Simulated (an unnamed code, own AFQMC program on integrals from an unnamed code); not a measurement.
**BN2H (singlet): quantum Monte Carlo beside coupled cluster, cc-pVDZ**

How near does AFQMC come to the top of the ladder for BN2H (singlet)?

Program: unnamed code, Gaussian basis, and an in-house AFQMC program on its integrals; all values are calculated. Level of theory: cc-pVDZ, frozen cores. These are calculated values, not measurements.

Plan: PBE (unrestricted); CCSD(T) on RHF; r2SCAN (unrestricted); PBE0 (unrestricted); B3LYP (unrestricted); CCSDT(Q) on RHF; CCSD(T) on RHF; wB97M-V (unrestricted); B2PLYP (unrestricted); CCSD(T) on RHF; PBE (unrestricted); r2SCAN (unrestricted); PBE0 (unrestricted); B3LYP (unrestricted); wB97M-V (unrestricted); B2PLYP (unrestricted); Phaseless AFQMC, CISD trial on RHF; Phaseless AFQMC, single-determinant trial on RHF; Free-projection AFQMC, CISD trial on RHF; UHF; CCSD(T) on UHF; CCSDT(Q) on UHF; Phaseless AFQMC, single-determinant trial on UHF.

2 further runs of the same task are left out: 2 that didn't finish.

### 1 What is computed

The geometry is a PBE0/def2-TZVP stationary point (not a proven minimum) of the parent state, kept for this charge and spin.

4 atoms, charge 0, spin multiplicity 1.

Atoms are counted from 1 here; the program's logs count them from 0.

Bond lengths: B1–N2 1.399 Å, B1–N3 1.252 Å, N3–H4 0.993 Å. Angles: N2–B1–N3 180.0°, B1–N3–H4 180.0°.

### 2 PBE (unrestricted)

Contents of in.yaml:

```yaml
crystal:
  periodic: [false, false, false]
  atoms:
    - {symbol: B, position_ang: [0.000000, 0.000000, -0.524525]}
    - {symbol: N, position_ang: [0.000000, 0.000000, -1.923525]}
    - {symbol: N, position_ang: [0.000000, 0.000000, 0.727375]}
    - {symbol: H, position_ang: [0.000000, 0.000000, 1.720675]}
basis:
  gaussian: {orbitals: cc-pVDZ}
magnetization: {spin_polarized: true, initial_magnetization: 0}
hamiltonian: {xc: {name: PBE}}
output: {orbitals: {seedname: orbitals}}
```

On the command line:

```bash
dft run in.yaml --threads 1 --pin off --events-out ev --progress --plain --max-ram 5632MiB --backend cpu
```

Log (excerpt; [...] marks lines left out):

```text
Functional definition: PBE
  name "PBE"
  cite "Perdew, Burke & Ernzerhof, Phys. Rev. Lett. 77, 3865 (1996) doi:10.1103/PhysRevLett.77.3865"
  parent pbe
[...]
608 factors; their error is unknown
[...]
mean field -3665.04292385 eV, -134.6878431961 hartree, gradient 2.5e-5 eV, S^2 1.006511; 10 other end points of the search recorded, 0 dependent functions left out
reference -3665.04295017 eV, -134.6878441633 hartree; 10, 10 occupied and 37, 37 virtual orbitals, 608 factors
Total energy: -3665.04295017 eV, -134.6878441633 hartree
```

Wall time 4.8 s (1 thread of AMD EPYC 7R13 (Zen 3), shared host); peak memory 1.6 GiB.

From the report: ⟨S²⟩ of the determinant 1.007 (pure singlet: 0.00). The determinant is far from a pure spin state, so its energy mixes those of several spin states (harmless only where they are near-degenerate, as at dissociation).

### 3 CCSD(T) on RHF

Changes to in.yaml since step 2:

```diff
@@ -9,4 +9,3 @@
   gaussian: {orbitals: cc-pVDZ}
-magnetization: {spin_polarized: true, initial_magnetization: 0}
-hamiltonian: {xc: {name: PBE}}
-output: {orbitals: {seedname: orbitals}}
+magnetization: {spin_polarized: false}
+correlation: {method: ccsd_t, electrons: outside_noble_gas, hamiltonian_folder: ham}
```

On the command line:

```bash
dft run in.yaml --threads 1 --pin off --events-out ev --progress --plain --max-ram 16896MiB --backend cuda --devices 0, --max-vram 18GiB
```

Log (excerpt; [...] marks lines left out):

```text
Functional definition: HF
  name "HF"
  cite "Fock, Z. Phys. 61, 126 (1930) doi:10.1007/BF01340294"
  parent pbe
[...]
449 factors; integrals over basis functions are off by at most 1.2e-3 eV
[...]
mean field -3647.33962166 eV, -134.0372588406 hartree, gradient 1.5e-6 eV, S^2 0.000000; 3 other end points of the search recorded, 0 dependent functions left out; unrestricted orbitals would lower it
[...]
unrestricted determinant -3649.07590721 eV, -134.1010661576 hartree, S^2 1.0442
[...]
second order -9.81190124 eV of doubles, -0.00000000 eV of singles
cycle   1  -10.07048570 eV  change   -2.6e-1 eV  update   1.4e-1
[...]
cycle  16  -10.75229919 eV  change    1.3e-6 eV  update   1.1e-5
perturbative correction -0.53598120 eV, -0.0196969457 hartree
WARN: the results are in doubt because among natural orbitals full CI differs from the method by -0.092 eV
Total energy: -3658.62790205 eV, -134.4520954933 hartree
In doubt: among natural orbitals full CI differs from the method by -0.092 eV
```

Run time: 8.5 s. Hardware: 1 × NVIDIA H100 80GB HBM3 with 1 thread of AMD EPYC 7R13 (Zen 3), shared host; peak host memory 1.6 GiB.

From the report: correlation -11.2883 eV; T1 0.045; largest double amplitude 0.13. The program marks this result as in doubt; its last lines say why.

This run also writes the integrals to the folder ham.

### 4 r2SCAN (unrestricted)

Changes to in.yaml since step 3:

```diff
@@ -9,3 +9,3 @@
   gaussian: {orbitals: cc-pVDZ}
-magnetization: {spin_polarized: false}
-correlation: {method: ccsd_t, electrons: outside_noble_gas, hamiltonian_folder: ham}
+magnetization: {spin_polarized: true, initial_magnetization: 0}
+hamiltonian: {xc: {name: r2SCAN}}
```

On the command line:

```bash
dft run in.yaml --threads 1 --pin off --events-out ev --progress --plain --max-ram 5632MiB --backend cpu
```

Log (excerpt; [...] marks lines left out):

```text
Functional definition: r2SCAN
  name "r2SCAN"
  cite "Furness, Kaplan, Ning, Perdew & Sun, J. Phys. Chem. Lett. 11, 8208 (2020) doi:10.1021/acs.jpclett.0c02405"
  cite "Furness, Kaplan, Ning, Perdew & Sun, J. Phys. Chem. Lett. 11, 9248 (2020) doi:10.1021/acs.jpclett.0c03077"
  parent r2scan
[...]
608 factors; their error is unknown
[...]
mean field -3667.62429485 eV, -134.7827068306 hartree, gradient 4.3e-5 eV, S^2 1.017818; 4 other end points of the search recorded, 0 dependent functions left out
reference -3667.62430304 eV, -134.7827071315 hartree; 10, 10 occupied and 37, 37 virtual orbitals, 608 factors
Total energy: -3667.62430304 eV, -134.7827071315 hartree
```

Wall time 6 s (1 thread of AMD EPYC 7R13 (Zen 3), shared host); peak memory 1.6 GiB.

From the report: ⟨S²⟩ of the determinant 1.018 (pure singlet: 0.00). The determinant is far from a pure spin state, so its energy mixes those of several spin states (harmless only where they are near-degenerate, as at dissociation).

### 5 PBE0 (unrestricted)

Changes to in.yaml since step 4:

```diff
@@ -10,2 +10,3 @@
 magnetization: {spin_polarized: true, initial_magnetization: 0}
-hamiltonian: {xc: {name: r2SCAN}}
+hamiltonian: {xc: {name: PBE0}}
+output: {orbitals: {seedname: orbitals}}
```

Same command.

Log (excerpt; [...] marks lines left out):

```text
Functional definition: PBE0
  name "PBE0"
  cite "Adamo & Barone, J. Chem. Phys. 110, 6158 (1999) doi:10.1063/1.478522"
  cite "Perdew, Burke & Ernzerhof, Phys. Rev. Lett. 77, 3865 (1996) doi:10.1103/PhysRevLett.77.3865"
  parent pbe
[...]
449 factors; integrals over basis functions are off by at most 1.2e-3 eV
[...]
mean field -3665.08912755 eV, -134.6895411510 hartree, gradient 1.5e-5 eV, S^2 1.018266; 7 other end points of the search recorded, 0 dependent functions left out
reference -3665.08914671 eV, -134.6895418548 hartree; 10, 10 occupied and 37, 37 virtual orbitals, 449 factors
Total energy: -3665.08914671 eV, -134.6895418548 hartree
```

Run time: 2.6 s. Hardware: 1 thread of AMD EPYC 7R13 (Zen 3), shared host; peak memory 1.6 GiB.

From the report: ⟨S²⟩ of the determinant 1.018 (pure singlet: 0.00). The determinant is far from a pure spin state, so its energy mixes those of several spin states (harmless only where they are near-degenerate, as at dissociation).

### 6 B3LYP (unrestricted)

Changes to in.yaml since step 5:

```diff
@@ -10,3 +10,2 @@
 magnetization: {spin_polarized: true, initial_magnetization: 0}
-hamiltonian: {xc: {name: PBE0}}
-output: {orbitals: {seedname: orbitals}}
+hamiltonian: {xc: {name: B3LYP}}
```

Same command.

Log (excerpt; [...] marks lines left out):

```text
Functional definition: B3LYP
  name "B3LYP"
  cite "Stephens, Devlin, Chabalowski & Frisch, J. Phys. Chem. 98, 11623 (1994) doi:10.1021/j100096a001"
  cite "Becke, Phys. Rev. A 38, 3098 (1988) doi:10.1103/PhysRevA.38.3098"
  cite "Lee, Yang & Parr, Phys. Rev. B 37, 785 (1988) doi:10.1103/PhysRevB.37.785"
  cite "Vosko, Wilk & Nusair, Can. J. Phys. 58, 1200 (1980) doi:10.1139/p80-159"
[...]
449 factors; integrals over basis functions are off by at most 1.2e-3 eV
[...]
mean field -3669.67864550 eV, -134.8582028247 hartree, gradient 1.8e-5 eV, S^2 1.015105; 5 other end points of the search recorded, 0 dependent functions left out
reference -3669.67882821 eV, -134.8582095391 hartree; 10, 10 occupied and 37, 37 virtual orbitals, 449 factors
Total energy: -3669.67882821 eV, -134.8582095391 hartree
```

It took 2.6 s on 1 thread of AMD EPYC 7R13 (Zen 3), shared host; peak memory 1.6 GiB.

From the report: ⟨S²⟩ of the determinant 1.015 (pure singlet: 0.00). The determinant is far from a pure spin state, so its energy mixes those of several spin states (harmless only where they are near-degenerate, as at dissociation).

### 7 CCSDT(Q) on RHF

Changes to in.yaml since step 6:

```diff
@@ -9,3 +9,3 @@
   gaussian: {orbitals: cc-pVDZ}
-magnetization: {spin_polarized: true, initial_magnetization: 0}
-hamiltonian: {xc: {name: B3LYP}}
+magnetization: {spin_polarized: false}
+correlation: {method: ccsdt_q, electrons: outside_noble_gas}
```

On the command line:

```bash
dft run in.yaml --threads 1 --pin off --events-out ev --progress --plain --max-ram 16896MiB --backend cuda --devices 0, --max-vram 18GiB
```

Log (excerpt; [...] marks lines left out):

```text
Functional definition: HF
  name "HF"
  cite "Fock, Z. Phys. 61, 126 (1930) doi:10.1007/BF01340294"
  parent pbe
[...]
833 factors; integrals over basis functions are off by at most 2.2e-7 eV
[...]
mean field -3647.33965019 eV, -134.0372598888 hartree, gradient 1.5e-6 eV, S^2 0.000000; 3 other end points of the search recorded, 0 dependent functions left out; unrestricted orbitals would lower it
unrestricted determinant -3649.07593652 eV, -134.1010672345 hartree, S^2 1.0442
[...]
reference -3647.33965019 eV, -134.0372598888 hartree; 7, 7 occupied and 37, 37 virtual orbitals, 833 factors
second order -9.81191322 eV of doubles, -0.00000000 eV of singles
cycle   1  -10.07048062 eV  change   -2.6e-1 eV  update   1.5e-1
[...]
cycle  37  -11.47509479 eV  change   -2.5e-8 eV  update   3.3e-7
perturbative correction -0.17299339 eV, -0.0063573898 hartree
WARN: these amplitudes may be one of several solutions (largest doubles amplitude 0.54, level shift 0.00 eV)
Total energy: -3658.98773836 eV, -134.4653192339 hartree
```

It took 9 s on 1 × NVIDIA H100 80GB HBM3 with 1 thread of AMD EPYC 7R13 (Zen 3), shared host; peak host memory 1.6 GiB.

From the report: correlation -11.6481 eV; T1 0.049; largest double amplitude 0.54. The report flags that the cluster equations may have other roots.

### 8 CCSD(T) on RHF

Changes to in.yaml since step 7:

```diff
@@ -8,4 +8,4 @@
 basis:
-  gaussian: {orbitals: cc-pVDZ}
+  gaussian: {orbitals: def2-TZVPP}
 magnetization: {spin_polarized: false}
-correlation: {method: ccsdt_q, electrons: outside_noble_gas}
+correlation: {method: ccsd_t, electrons: outside_noble_gas}
```

Launched as before.

Log (excerpt; [...] marks lines left out):

```text
Functional definition: HF
  name "HF"
  cite "Fock, Z. Phys. 61, 126 (1930) doi:10.1007/BF01340294"
  parent pbe
[...]
671 factors; integrals over basis functions are off by at most 1.0e-3 eV
[...]
mean field -3648.48202136 eV, -134.0792412550 hartree, gradient 2.1e-6 eV, S^2 0.000000; 3 other end points of the search recorded, 0 dependent functions left out; unrestricted orbitals would lower it
[...]
reference -3648.48202136 eV, -134.0792412550 hartree; 7, 7 occupied and 97, 97 virtual orbitals, 671 factors
second order -12.11858279 eV of doubles, -0.00000000 eV of singles
cycle   1  -12.21819535 eV  change   -1.0e-1 eV  update   1.4e-1
[...]
cycle  16  -12.90935644 eV  change    2.4e-7 eV  update   7.9e-6
perturbative correction -0.75343936 eV, -0.0276883859 hartree
Total energy: -3662.14481716 eV, -134.5813397399 hartree
```

Run time: 6.5 s. Hardware: 1 × NVIDIA H100 80GB HBM3 with 1 thread of AMD EPYC 7R13 (Zen 3), shared host; peak host memory 1.6 GiB.

From the report: correlation -13.6628 eV; T1 0.045; largest double amplitude 0.12.

### 9 wB97M-V (unrestricted)

Changes to in.yaml since step 8:

```diff
@@ -8,4 +8,5 @@
 basis:
-  gaussian: {orbitals: def2-TZVPP}
-magnetization: {spin_polarized: false}
-correlation: {method: ccsd_t, electrons: outside_noble_gas}
+  gaussian: {orbitals: cc-pVDZ}
+magnetization: {spin_polarized: true, initial_magnetization: 0}
+hamiltonian: {xc: {name: wB97M-V}}
+output: {orbitals: {seedname: orbitals}}
```

On the command line:

```bash
dft run in.yaml --threads 1 --pin off --events-out ev --progress --plain --max-ram 5632MiB --backend cpu
```

Log (excerpt; [...] marks lines left out):

```text
Functional definition: wB97M-V
  name "wB97M-V"
  cite "Mardirossian & Head-Gordon, J. Chem. Phys. 144, 214110 (2016) doi:10.1063/1.4952647"
  cite "Becke, J. Chem. Phys. 107, 8554 (1997) doi:10.1063/1.475007"
  cite "Vydrov & Van Voorhis, J. Chem. Phys. 133, 244103 (2010) doi:10.1063/1.3521275"
  # Of w^i u^j: cxij and so on, Table III.
[...]
  gx(w, u) = 1 - cx + cx01*u + cx10*w
[...]
449 factors; integrals over basis functions are off by at most 1.2e-3 eV
125 factors; integrals over basis functions are off by at most 1.1e-5 eV
[...]
mean field -3668.09990829 eV, -134.8001853023 hartree, gradient 1.8e-5 eV, S^2 1.014930; 5 other end points of the search recorded, 0 dependent functions left out
reference -3668.09993752 eV, -134.8001863764 hartree; 10, 10 occupied and 37, 37 virtual orbitals, 449 factors
Total energy: -3668.09993752 eV, -134.8001863764 hartree
```

Run time: 8.5 s. Hardware: 1 thread of AMD EPYC 7R13 (Zen 3), shared host; peak memory 1.6 GiB.

From the report: ⟨S²⟩ of the determinant 1.015 (pure singlet: 0.00). The determinant is far from a pure spin state, so its energy mixes those of several spin states (harmless only where they are near-degenerate, as at dissociation).

### 10 B2PLYP (unrestricted)

Changes to in.yaml since step 9:

```diff
@@ -10,3 +10,3 @@
 magnetization: {spin_polarized: true, initial_magnetization: 0}
-hamiltonian: {xc: {name: wB97M-V}}
-output: {orbitals: {seedname: orbitals}}
+hamiltonian: {xc: {name: B2PLYP}}
+correlation: {electrons: outside_noble_gas}
```

Same command.

Log (excerpt; [...] marks lines left out):

```text
Functional definition: B2PLYP
  name "B2PLYP"
  cite "Grimme, J. Chem. Phys. 124, 034108 (2006) doi:10.1063/1.2148954"
  cite "Becke, Phys. Rev. A 38, 3098 (1988) doi:10.1103/PhysRevA.38.3098"
  cite "Lee, Yang & Parr, Phys. Rev. B 37, 785 (1988) doi:10.1103/PhysRevB.37.785"
[...]
449 factors; integrals over basis functions are off by at most 1.2e-3 eV
[...]
mean field -3662.73521778 eV, -134.6030365624 hartree, gradient 2.6e-6 eV, S^2 1.031145; 7 other end points of the search recorded, 0 dependent functions left out
3 core orbitals not correlated: weight in the atoms' cores, before any rotation towards them, 1.000 or more for the frozen orbitals, at most 0.000 for the correlated occupied ones
reference -3662.73533191 eV, -134.6030407565 hartree; 7, 7 occupied and 37, 37 virtual orbitals, 449 factors
second order -11.83836434 eV of doubles, -0.00000000 eV of singles
Total energy: -3665.93169028 eV, -134.7205047602 hartree
```

Wall time 3.1 s (1 thread of AMD EPYC 7R13 (Zen 3), shared host); peak memory 1.6 GiB.

From the report: ⟨S²⟩ of the determinant 1.031 (pure singlet: 0.00). The determinant is far from a pure spin state, so its energy mixes those of several spin states (harmless only where they are near-degenerate, as at dissociation).

### 11 CCSD(T) on RHF

Changes to in.yaml since step 10:

```diff
@@ -8,5 +8,4 @@
 basis:
-  gaussian: {orbitals: cc-pVDZ}
-magnetization: {spin_polarized: true, initial_magnetization: 0}
-hamiltonian: {xc: {name: B2PLYP}}
-correlation: {electrons: outside_noble_gas}
+  gaussian: {orbitals: "def2-QZVPP.json"}
+magnetization: {spin_polarized: false}
+correlation: {method: ccsd_t, electrons: outside_noble_gas}
```

On the command line:

```bash
dft run in.yaml --threads 1 --pin off --events-out ev --progress --plain --max-ram 16896MiB --backend cuda --devices 0, --max-vram 18GiB
```

Log (excerpt; [...] marks lines left out):

```text
Functional definition: HF
  name "HF"
  cite "Fock, Z. Phys. 61, 126 (1930) doi:10.1007/BF01340294"
  parent pbe
[...]
1244 factors; integrals over basis functions are off by at most 1.0e-3 eV
[...]
mean field -3648.64678877 eV, -134.0852963457 hartree, gradient 8.2e-6 eV, S^2 0.000000; 2 other end points of the search recorded, 0 dependent functions left out; unrestricted orbitals would lower it
[...]
reference -3648.64678877 eV, -134.0852963457 hartree; 7, 7 occupied and 191, 191 virtual orbitals, 1244 factors
second order -13.01205569 eV of doubles, -0.00000000 eV of singles
cycle   1  -12.95018170 eV  change    6.2e-2 eV  update   1.4e-1
[...]
cycle  16  -13.64192788 eV  change   -5.1e-7 eV  update   7.2e-6
perturbative correction -0.81620599 eV, -0.0299950170 hartree
Total energy: -3663.10492264 eV, -134.6166229653 hartree
```

Run time: 7 s. Hardware: 1 × NVIDIA H100 80GB HBM3 with 1 thread of AMD EPYC 7R13 (Zen 3), shared host; peak host memory 1.6 GiB.

From the report: correlation -14.4581 eV; T1 0.044; largest double amplitude 0.12.

### 12 PBE (unrestricted)

Changes to in.yaml since step 11:

```diff
@@ -8,4 +8,5 @@
 basis:
-  gaussian: {orbitals: "def2-QZVPP.json"}
-magnetization: {spin_polarized: false}
-correlation: {method: ccsd_t, electrons: outside_noble_gas}
+  gaussian: {orbitals: def2-TZVP}
+magnetization: {spin_polarized: true, initial_magnetization: 0}
+hamiltonian: {xc: {name: PBE}}
+output: {orbitals: {seedname: orbitals}}
```

On the command line:

```bash
dft run in.yaml --threads 1 --pin off --events-out ev --progress --plain --max-ram 5632MiB --backend cpu
```

Log (excerpt; [...] marks lines left out):

```text
Functional definition: PBE
  name "PBE"
  cite "Perdew, Burke & Ernzerhof, Phys. Rev. Lett. 77, 3865 (1996) doi:10.1103/PhysRevLett.77.3865"
  parent pbe
[...]
523 factors; their error is unknown
[...]
mean field -3666.30160428 eV, -134.7340988489 hartree, gradient 3.3e-5 eV, S^2 1.007316; 9 other end points of the search recorded, 0 dependent functions left out
reference -3666.30163579 eV, -134.7341000066 hartree; 10, 10 occupied and 89, 89 virtual orbitals, 523 factors
Total energy: -3666.30163579 eV, -134.7341000066 hartree
```

Wall time 9.5 s (1 thread of AMD EPYC 7R13 (Zen 3), shared host); peak memory 1.6 GiB.

From the report: ⟨S²⟩ of the determinant 1.007 (pure singlet: 0.00). The determinant is far from a pure spin state, so its energy mixes those of several spin states (harmless only where they are near-degenerate, as at dissociation).

### 13 r2SCAN (unrestricted)

Changes to in.yaml since step 12:

```diff
@@ -10,3 +10,2 @@
 magnetization: {spin_polarized: true, initial_magnetization: 0}
-hamiltonian: {xc: {name: PBE}}
-output: {orbitals: {seedname: orbitals}}
+hamiltonian: {xc: {name: r2SCAN}}
```

Same command.

Log (excerpt; [...] marks lines left out):

```text
Functional definition: r2SCAN
  name "r2SCAN"
  cite "Furness, Kaplan, Ning, Perdew & Sun, J. Phys. Chem. Lett. 11, 8208 (2020) doi:10.1021/acs.jpclett.0c02405"
  cite "Furness, Kaplan, Ning, Perdew & Sun, J. Phys. Chem. Lett. 11, 9248 (2020) doi:10.1021/acs.jpclett.0c03077"
  parent r2scan
[...]
523 factors; their error is unknown
[...]
mean field -3668.81766771 eV, -134.8265624744 hartree, gradient 4.6e-5 eV, S^2 1.020321; 5 other end points of the search recorded, 0 dependent functions left out
reference -3668.81767866 eV, -134.8265628768 hartree; 10, 10 occupied and 89, 89 virtual orbitals, 523 factors
Total energy: -3668.81767866 eV, -134.8265628768 hartree
```

Run time: 12 s. Hardware: 1 thread of AMD EPYC 7R13 (Zen 3), shared host; peak memory 1.6 GiB.

From the report: ⟨S²⟩ of the determinant 1.020 (pure singlet: 0.00). The determinant is far from a pure spin state, so its energy mixes those of several spin states (harmless only where they are near-degenerate, as at dissociation).

### 14 PBE0 (unrestricted)

Changes to in.yaml since step 13:

```diff
@@ -10,2 +10,3 @@
 magnetization: {spin_polarized: true, initial_magnetization: 0}
-hamiltonian: {xc: {name: r2SCAN}}
+hamiltonian: {xc: {name: PBE0}}
+output: {orbitals: {seedname: orbitals}}
```

The command is unchanged.

Log (excerpt; [...] marks lines left out):

```text
Functional definition: PBE0
  name "PBE0"
  cite "Adamo & Barone, J. Chem. Phys. 110, 6158 (1999) doi:10.1063/1.478522"
  cite "Perdew, Burke & Ernzerhof, Phys. Rev. Lett. 77, 3865 (1996) doi:10.1103/PhysRevLett.77.3865"
  parent pbe
[...]
523 factors; their error is unknown
[...]
mean field -3666.25419673 eV, -134.7323566534 hartree, gradient 4.1e-5 eV, S^2 1.019027; 7 other end points of the search recorded, 0 dependent functions left out
reference -3666.25422002 eV, -134.7323575094 hartree; 10, 10 occupied and 89, 89 virtual orbitals, 523 factors
Total energy: -3666.25422002 eV, -134.7323575094 hartree
```

Wall time 6.5 s (1 thread of AMD EPYC 7R13 (Zen 3), shared host); peak memory 1.6 GiB.

From the report: ⟨S²⟩ of the determinant 1.019 (pure singlet: 0.00). The determinant is far from a pure spin state, so its energy mixes those of several spin states (harmless only where they are near-degenerate, as at dissociation).

### 15 B3LYP (unrestricted)

Changes to in.yaml since step 14:

```diff
@@ -10,3 +10,2 @@
 magnetization: {spin_polarized: true, initial_magnetization: 0}
-hamiltonian: {xc: {name: PBE0}}
-output: {orbitals: {seedname: orbitals}}
+hamiltonian: {xc: {name: B3LYP}}
```

Same command.

Log (excerpt; [...] marks lines left out):

```text
Functional definition: B3LYP
  name "B3LYP"
  cite "Stephens, Devlin, Chabalowski & Frisch, J. Phys. Chem. 98, 11623 (1994) doi:10.1021/j100096a001"
  cite "Becke, Phys. Rev. A 38, 3098 (1988) doi:10.1103/PhysRevA.38.3098"
  cite "Lee, Yang & Parr, Phys. Rev. B 37, 785 (1988) doi:10.1103/PhysRevB.37.785"
  cite "Vosko, Wilk & Nusair, Can. J. Phys. 58, 1200 (1980) doi:10.1139/p80-159"
[...]
523 factors; their error is unknown
[...]
mean field -3670.98679906 eV, -134.9062765812 hartree, gradient 3.5e-5 eV, S^2 1.015460; 7 other end points of the search recorded, 0 dependent functions left out
reference -3670.98698802 eV, -134.9062835254 hartree; 10, 10 occupied and 89, 89 virtual orbitals, 523 factors
Total energy: -3670.98698802 eV, -134.9062835254 hartree
```

Wall time 8.5 s (1 thread of AMD EPYC 7R13 (Zen 3), shared host); peak memory 1.6 GiB.

From the report: ⟨S²⟩ of the determinant 1.015 (pure singlet: 0.00). The determinant is far from a pure spin state, so its energy mixes those of several spin states (harmless only where they are near-degenerate, as at dissociation).

(Part 1 of 2 ends here.)
